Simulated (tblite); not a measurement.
# C3H6S (propylene sulfide) at GFN2-xTB

Wanted: a structure relaxation of C3H6S (propylene sulfide). The job is set up through a Python script.

Program for the calculation: tblite 0.8.0.

17 further runs of the same task are left out: 17 set aside as unsound or not needed.

**The experiment to reproduce.**

From NIST CCCBDB, for the gas: dipole moment 1.95 D.

The runs below are set against these values where they give the same quantity.

## 1. The system as given

C3H6S has 10 atoms, charge 0, and is taken as a singlet. As SMILES, `CC1CS1`. The shape is that of a GFN2-xTB optimisation. The run starts from this shape.

Bond lengths: C1–C2 1.503 Å, C2–C3 1.481 Å, C2–S4 1.810 Å, C3–S4 1.803 Å, C1–H5 1.088 Å, C1–H6 1.087 Å, C1–H7 1.090 Å, C2–H8 1.086 Å, C3–H9 1.082 Å, C3–H10 1.082 Å. Some angles: C1–C2–C3 120.3°, C1–C2–S4 117.7°, C3–C2–S4 65.5°, C2–C3–S4 66.1°, C2–S4–C3 48.4°, C1–C2–H8 114.6°, C3–C2–H8 116.8°, S4–C2–H8 112.8°, C2–C1–H5 110.5°, C2–C1–H6 110.5°.

## 2. A geometry optimisation at GFN2-xTB

input.xyz

```xyz
10

C     -0.775410     0.978790     0.158240
C      0.093320    -0.031470    -0.537560
C      0.913920    -0.980220     0.250300
S     -0.485860    -1.746050    -0.588320
H     -1.602790     1.276420    -0.482680
H     -1.180270     0.563150     1.077750
H     -0.188100     1.864830     0.398700
H      0.504280     0.301920    -1.485520
H      0.834070    -0.953100     1.329100
H      1.886840    -1.274280    -0.120020
```

xtb_job.py

```python
"""GFN2-xTB geometry optimisation"""
import json
import numpy as np
from tblite.interface import Calculator
from tblite.interface import symbols_to_numbers
from scipy.optimize import minimize

symbols = list(map(str, np.loadtxt("input.xyz", skiprows=2, usecols=0, dtype=str, ndmin=1)))
numbers = np.array(symbols_to_numbers(symbols))
positions = np.loadtxt("input.xyz", skiprows=2, usecols=(1, 2, 3), ndmin=2) / 0.52917721

tb = Calculator("GFN2-xTB", numbers, positions, charge=0, uhf=0)
tb.set("verbosity", 0)
tb.set("accuracy", 0.01)
last, frames, energies, grads = [None], [], [], []

def fun(x):
    tb.update(x.reshape(-1, 3))
    last[0] = tb.singlepoint(last[0])
    return float(last[0].get('energy')), last[0].get('gradient').ravel()

def show(x):
    e, g = fun(x)
    frames.append(x.reshape(-1, 3).tolist())
    energies.append(e)
    grads.append(g.reshape(-1, 3).tolist())
    print(f"{len(energies) - 1:4d} {e:16.9f} {np.abs(g).max():12.3e} {np.linalg.norm(g):12.3e}")

print("step      energy/Eh       max grad     grad norm")
show(positions.ravel())
opt = minimize(fun, positions.ravel(), jac=True, method="BFGS", callback=show, options={"gtol": 3e-05, "maxiter": 500})
print("converged:", opt.success, "-", opt.message)
fun(opt.x)
result = last[0]
final = opt.x.reshape(-1, 3)
print("final geometry (angstrom)")
for s, p in zip(symbols, final * 0.529177210903):
    print(f"{s:<2} {p[0]:12.6f} {p[1]:12.6f} {p[2]:12.6f}")
print(f"Energy: {result.get('energy') * 27.211386:.8f} eV")
eps = np.atleast_2d(result.get("orbital-energies")) * 27.211386
occ = np.atleast_2d(result.get("orbital-occupations"))
filled = occ.sum(axis=0) if eps.shape[0] == 1 else occ[0]
homo = np.nonzero(filled > 0.5)[0].max()
print("  MO   occupation   energy/eV")
for i in range(max(0, homo - 4), min(eps.shape[1], homo + 5)):
    print(f"{i + 1:4d} {filled[i]:10.4f} {eps[0, i]:12.4f}")
mu = result.get("dipole") * 2.541746
print(f"Dipole moment: {np.linalg.norm(mu):.4f} D, components " + " ".join(f"{c:.4f}" for c in mu))
q = result.get("charges")
print("Charges:", " ".join(f"{s}{i + 1}={c:+.4f}" for i, (s, c) in enumerate(zip(symbols, q))))
out = {k: np.asarray(result.get(k)).tolist() for k in ("energy", "gradient", "charges", "dipole", "orbital-energies", "orbital-occupations")}
out.update(symbols=symbols, positions=(positions * 0.529177210903).tolist(), final=final.tolist(), frames=frames, step_energies=energies, grads=grads, success=bool(opt.success))
json.dump(out, open("results.json", "w"))
```

Run with:

```
$ python xtb_job.py
```

Output:

```text
step      energy/Eh       max grad     grad norm
   0    -12.705014503    3.340e-04    7.108e-04
   1    -12.705014864    1.716e-04    3.485e-04
   2    -12.705015018    8.710e-05    2.079e-04
   3    -12.705015071    7.487e-05    1.809e-04
   4    -12.705015130    5.857e-05    1.632e-04
   5    -12.705015174    6.928e-05    1.751e-04
   6    -12.705015242    7.123e-05    2.066e-04
   7    -12.705015329    8.678e-05    2.394e-04
   8    -12.705015426    9.430e-05    2.552e-04
   9    -12.705015551    1.356e-04    2.782e-04
  10    -12.705015711    1.475e-04    3.258e-04
  11    -12.705015928    1.501e-04    3.811e-04
  12    -12.705016187    1.525e-04    3.977e-04
  13    -12.705016441    1.744e-04    3.581e-04
  14    -12.705016644    1.309e-04    3.029e-04
  15    -12.705016791    1.041e-04    2.659e-04
  16    -12.705016902    8.427e-05    2.412e-04
  17    -12.705016998    8.543e-05    2.305e-04
  18    -12.705017098    9.893e-05    2.421e-04
  19    -12.705017210    1.228e-04    2.586e-04
  20    -12.705017321    1.033e-04    2.446e-04
  21    -12.705017410    9.769e-05    2.097e-04
  22    -12.705017484    8.260e-05    2.065e-04
  23    -12.705017573    1.099e-04    2.488e-04
  24    -12.705017705    1.321e-04    3.072e-04
  25    -12.705017867    1.242e-04    3.096e-04
  26    -12.705017994    9.676e-05    2.237e-04
  27    -12.705018057    5.515e-05    1.460e-04
  28    -12.705018089    5.005e-05    1.276e-04
  29    -12.705018116    5.799e-05    1.245e-04
  30    -12.705018142    5.305e-05    1.094e-04
  31    -12.705018160    3.512e-05    8.069e-05
  32    -12.705018169    2.614e-05    5.688e-05
converged: True - Optimization terminated successfully.
final geometry (angstrom)
C     -0.776063     0.978634     0.157817
C      0.090672    -0.033199    -0.537699
C      0.915852    -0.978680     0.249940
S     -0.485125    -1.749337    -0.580366
H     -1.594409     1.288396    -0.488642
H     -1.194026     0.558987     1.070060
H     -0.183634     1.857175     0.412195
H      0.497759     0.297256    -1.488319
H      0.841161    -0.947776     1.329003
H      1.887811    -1.271468    -0.123997
Energy: -345.72115354 eV
  MO   occupation   energy/eV
   8     2.0000     -13.1903
   9     2.0000     -12.8208
  10     2.0000     -12.2181
  11     2.0000     -11.6574
  12     2.0000      -9.7888
  13     0.0000      -6.0823
  14     0.0000      -4.1748
  15     0.0000      -0.1206
  16     0.0000       0.1663
Dipole moment: 2.9626 D, components 1.4548 2.4323 0.8628
Charges: C1=-0.1075 C2=+0.0426 C3=-0.0090 S4=-0.2273 H5=+0.0537 H6=+0.0575 H7=+0.0482 H8=+0.0424 H9=+0.0515 H10=+0.0479
```

Run time: 2.3 s. Hardware: 1 thread of Intel Xeon at 2.50GHz (Skylake/Cascade Lake), shared host.

The path in brief:

```csv
step,energy from the first frame kept (eV),largest force (eV/Å)
0,0.0000,0.0222
2,0.0000,0.0053
4,0.0000,0.0039
6,0.0000,0.0046
8,0.0000,0.0058
10,0.0000,0.0092
12,0.0000,0.0094
14,-0.0001,0.0081
16,-0.0001,0.0062
18,-0.0001,0.0064
20,-0.0001,0.0068
22,-0.0001,0.0047
24,-0.0001,0.0079
26,-0.0001,0.0056
28,-0.0001,0.0029
30,-0.0001,0.0028
32,-0.0001,0.0017
```

After the run. Bond lengths: C1–C2 1.503 Å, C2–C3 1.482 Å, C2–S4 1.811 Å, C3–S4 1.802 Å, C1–H5 1.088 Å, C1–H6 1.088 Å, C1–H7 1.090 Å, C2–H8 1.086 Å, C3–H9 1.082 Å, C3–H10 1.082 Å. Some angles: C1–C2–C3 120.3°, C1–C2–S4 117.7°, C3–C2–S4 65.5°, C2–C3–S4 66.1°, C2–S4–C3 48.4°, C1–C2–H8 114.6°, C3–C2–H8 116.8°, S4–C2–H8 112.8°, C2–C1–H5 110.5°, C2–C1–H6 110.5°.

## 3. Summary of results

Level: GFN2-xTB.

| quantity | value |
| --- | --- |
| total energy at the end | -12.70502 Eh |
| dipole moment | 2.96 D |
| HOMO energy | -9.79 eV |
| LUMO energy | -6.08 eV |
| HOMO–LUMO gap | 3.71 eV |

**Reading.** At the final geometry: Bond lengths: C1–C2 1.503 Å, C2–C3 1.482 Å, C2–S4 1.811 Å, C3–S4 1.802 Å, C1–H5 1.088 Å, C1–H6 1.088 Å, C1–H7 1.090 Å, C2–H8 1.086 Å, C3–H9 1.082 Å, C3–H10 1.082 Å. Some angles: C1–C2–C3 120.3°, C1–C2–S4 117.7°, C3–C2–S4 65.5°, C2–C3–S4 66.1°, C2–S4–C3 48.4°, C1–C2–H8 114.6°, C3–C2–H8 116.8°, S4–C2–H8 112.8°, C2–C1–H5 110.5°, C2–C1–H6 110.5°. The optimisation took 32 steps and changed the energy by -0.000 eV. Experiment gives 1.95 D for the dipole moment (NIST CCCBDB), so the computed value is 1.01 D (52 %) too high.
